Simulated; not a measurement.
CoSi in space group P2_13 (No. 198; Co on 4a, Si on 4a), LDA in a plane-wave PAW code, all energies at zero smearing, with the estimated change up to a 700 eV cutoff added, with one set of potentials and settings (totals compare only within such a set). Cell of 8 atoms (4 Co, 4 Si): -22691.838 eV.

| element | reference phase | E (eV/atom) |
|---|---|---|
| Co | P6_3/mmc, 2 atoms in the cell, spin-polarised | -5062.7718 |
| Si | Fd-3m, 2 atoms in the cell | -608.6481 |

Formation energy per atom, worked out: (-22691.838 − 4×(-5062.7718) − 4×(-608.6481))/8 = -0.770 eV/atom (-74 kJ per mol of atoms), at 0 K, without zero-point energy or fitted corrections.

Measured, for comparison: ΔH_f (eV/atom) -0.51 [room temperature; 298 K; as given in Amanda Wang, Ryan Kingsbury, Matthew McDermott et al., Scientific Reports (2021), doi:10.1038/s41598-021-94550-5] against -0.77. The calculation is for a static lattice.

The cell was relaxed with LDA under the symmetry of its start; phonons on a q-mesh show no instability. No spin polarisation was allowed. The references are the lowest solids computed at this level, not always the standard phases.

Potentials: the later of the program's two PAW sets.
